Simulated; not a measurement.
# SiH₃O (doublet): correlated methods under varied settings at distance O1–H3 along a hydrogen transfer = 1.115 Å

What do other methods and options give for SiH₃O (doublet) at this geometry, and how long do they take?

Method: the settings change from run to run; program: unnamed code, Gaussian basis.

8 further runs of the same task are left out: 1 for a mislabelled method, 5 that didn't finish, 2 set aside as unsound or not needed.

### 1 The geometry

The geometry derives from fragments relaxed apart (PBE0/def2-TZVP) and kept rigid, so it is no stationary point. A hydrogen atom is moved between rigid fragments.

5 atoms, charge 0, spin multiplicity 2.

Atoms are counted from 1 here; the program's logs count them from 0.

Bond lengths: O1–H2 0.960 Å, O1–H3 1.115 Å, H3–Si4 1.648 Å, Si4–H5 1.532 Å. Angles: H2–O1–H3 105.1°, O1–H3–Si4 180.0°, H3–Si4–H5 105.0°.

### 2 MP2 on ROHF/6-31G*

File in.yaml:

```yaml
crystal:
  periodic: [false, false, false]
  atoms:
    - {symbol: O, position_ang: [-1.733380, 0.011831, 0.000000]}
    - {symbol: H, position_ang: [-1.982690, 0.938406, 0.000000]}
    - {symbol: H, position_ang: [-0.618380, 0.011831, 0.000000]}
    - {symbol: Si, position_ang: [1.029620, 0.011831, 0.000000]}
    - {symbol: H, position_ang: [1.426054, -1.467683, 0.000000]}
basis:
  gaussian: {orbitals: "6-31G*"}
magnetization: {spin_polarized: false, initial_magnetization: 1}
correlation: {method: mp2, electrons: outside_noble_gas}
```

Command:

```bash
$ dft run in.yaml --threads 1 --pin off --events-out ev --progress --plain --max-ram 2393MiB
```

The log of the run:

```text
Functional definition: HF
  name "HF"
  cite "Fock, Z. Phys. 61, 126 (1930) doi:10.1007/BF01340294"
  parent pbe
  exchange = exact_x
  correlation = 0
386 factors; integrals over basis functions are off by at most 9.8e-4 eV
mean field evaluation 1: about -9938.9322 eV, gradient 3.5e1 eV
mean field evaluation 2: about -9938.9440 eV, gradient 3.5e1 eV
mean field evaluation 4: about -9941.7874 eV, gradient 2.3e0 eV
mean field evaluation 8: about -9941.8272 eV, gradient 1.3e-1 eV
mean field evaluation 16: about -9930.1544 eV, gradient 4.3e1 eV
mean field evaluation 32: about -9941.7773 eV, gradient 2.0e-1 eV
mean field evaluation 64: about -9941.8272 eV, gradient 6.9e-2 eV
mean field evaluation 96: about -9935.6754 eV, gradient 8.6e0 eV
mean field -9941.82768755 eV, -365.3554287048 hartree, gradient 3.8e-6 eV, S^2 0.750000; 11 other end points of the search recorded, 0 dependent functions left out
mean field evaluation 128: about -9942.0465 eV, gradient 4.4e-1 eV
mean field evaluation 160: about -9941.4625 eV, gradient 3.7e0 eV
mean field evaluation 192: about -9939.4181 eV, gradient 2.2e1 eV
6 core orbitals not correlated: weight in the atoms' cores, before any rotation towards them, 1.000 or more for the frozen orbitals, at most 0.000 for the correlated occupied ones
reference -9941.82768755 eV, -365.3554287048 hartree; 7, 6 occupied and 27, 28 virtual orbitals, 386 factors
second order -7.04937796 eV of doubles, -0.09576199 eV of singles
Total energy: -9948.97282750 eV, -365.6180077548 hartree
```

It took 2.6 s on 1 thread of Arm Neoverse N1, shared host.

### 3 NEVPT2(9,6)/cc-pVDZ

Changes to in.yaml since step 2:

```diff
@@ -9,4 +9,5 @@
 basis:
-  gaussian: {orbitals: "6-31G*"}
+  gaussian: {orbitals: cc-pVDZ}
 magnetization: {spin_polarized: false, initial_magnetization: 1}
-correlation: {method: mp2, electrons: outside_noble_gas}
+correlation: {method: sc_nevpt2, electrons: outside_noble_gas, active_space: {window: {electrons: 9, orbitals: 6}, states: [{multiplicity: 2, weights: [1, 1, 0.5, 0.5]}, {multiplicity: 4, weights: [1]}], root: 2}}
+scf: {lower_state_search: light}
```

The command is unchanged.

The log of the run, cut to the lines that bear on the results:

```text
Functional definition: HF
  name "HF"
  cite "Fock, Z. Phys. 61, 126 (1930) doi:10.1007/BF01340294"
  parent pbe
[...]
846 factors; integrals over basis functions are off by at most 2.4e-7 eV
[...]
mean field -9942.77537968 eV, -365.3902557481 hartree, gradient 7.9e-6 eV, S^2 0.750000; 12 other end points of the search recorded, 0 dependent functions left out
reference -9942.77537968 eV, -365.3902557481 hartree; 13, 12 occupied and 34, 35 virtual orbitals, 846 factors
state -9943.11732850 eV, -365.4028221355 hartree
state -9943.02089028 eV, -365.3992780963 hartree
state -9939.76457294 eV, -365.2796106412 hartree
state -9939.48582490 eV, -365.2693668395 hartree
state -9943.11732850 eV, -365.4028221355 hartree; corrected -9950.43587319 eV, -365.6717736919 hartree
state -9943.02089028 eV, -365.3992780963 hartree; corrected -9950.43928633 eV, -365.6718991227 hartree
state -9939.76457294 eV, -365.2796106412 hartree; corrected -9947.52174566 eV, -365.5646814805 hartree
state -9939.48582490 eV, -365.2693668395 hartree; corrected -9947.28681794 eV, -365.5560480462 hartree
state -9941.91217322 eV, -365.3585334959 hartree
state -9941.91217322 eV, -365.3585334959 hartree; corrected -9949.09486859 eV, -365.6224926819 hartree
Total energy: -9947.52174566 eV, -365.5646814805 hartree
```

It took 10 s on 1 thread of Arm Neoverse N1, shared host.

From the report: 46 determinants; active occupations (of the averaged states) 2.00, 2.00, 1.99, 1.48, 0.79, 0.74.

### 4 CCSD(T)/def2-SVP

File in.yaml:

```yaml
crystal:
  periodic: [false, false, false]
  atoms:
    - {symbol: O, position_ang: [-1.733380, 0.011831, 0.000000]}
    - {symbol: H, position_ang: [-1.982690, 0.938406, 0.000000]}
    - {symbol: H, position_ang: [-0.618380, 0.011831, 0.000000]}
    - {symbol: Si, position_ang: [1.029620, 0.011831, 0.000000]}
    - {symbol: H, position_ang: [1.426054, -1.467683, 0.000000]}
basis:
  gaussian: {orbitals: def2-SVP}
magnetization: {spin_polarized: true, initial_magnetization: 1}
hamiltonian: {xc: {name: PBE}, pseudopotentials: {relativity: scalar}}
correlation: {method: ccsd_t, electrons: outside_noble_gas}
```

Same command.

The log of the run, cut to the lines that bear on the results:

```text
Functional definition: PBE
  name "PBE"
  cite "Perdew, Burke & Ernzerhof, Phys. Rev. Lett. 77, 3865 (1996) doi:10.1103/PhysRevLett.77.3865"
  parent pbe
[...]
452 factors; integrals over basis functions are off by at most 1.4e-3 eV
[...]
mean field -9975.21281097 eV, -366.5823093611 hartree, gradient 4.6e-6 eV, S^2 0.754246; 11 other end points of the search recorded, 0 dependent functions left out
6 core orbitals not correlated: weight in the atoms' cores, before any rotation towards them, 1.000 or more for the frozen orbitals, at most 0.000 for the correlated occupied ones
reference -9953.90059539 eV, -365.7990998846 hartree; 7, 6 occupied and 34, 35 virtual orbitals, 452 factors
second order -8.38290470 eV of doubles, -0.56070909 eV of singles
cycle   1  -8.63685919 eV  change    2.9e-1 eV  update   1.4e-1
[...]
cycle  13  -9.22724999 eV  change    9.3e-6 eV  update   1.2e-5
perturbative correction -0.24421181 eV, -0.0089746185 hartree
Total energy: -9963.37205720 eV, -366.1471696858 hartree
Relativity: scalar
```

Wall time 21 s (1 thread of Arm Neoverse N1, shared host).

From the report: ⟨S²⟩ of the determinant 0.754 (pure doublet: 0.75); correlation -9.4715 eV; T1 0.034; largest double amplitude 0.08. The orbitals are Kohn-Sham ones, so correlation energy and T1 don't compare with those on Hartree-Fock orbitals.

### 5 The runs in one table

```csv
level,correlated,functions,energy (eV),time
MP2 on ROHF/6-31G*,outside noble gas,40,-9948.9728,2.6 s
"NEVPT2(9,6)/cc-pVDZ (excited root 2 of an average)",outside noble gas,47,-9947.5217,10 s
"CCSD(T)/def2-SVP (on PBE orbitals, relativity set)",outside noble gas,47,-9963.3721,21 s
```

### 6 Summary of results

| quantity | value |
| --- | --- |
| runs | 3 |
| quickest | MP2 on ROHF/6-31G*, 2.6 s |
| slowest | CCSD(T)/def2-SVP (on PBE orbitals, relativity set), 21 s |

What this shows: Total energies in different bases, with other cores or another treatment of relativity can't be set against each other. CCSD(T)/def2-SVP (on PBE orbitals, relativity set) took 8 times as long as MP2 on ROHF/6-31G*; the jobs differ in more than the method.
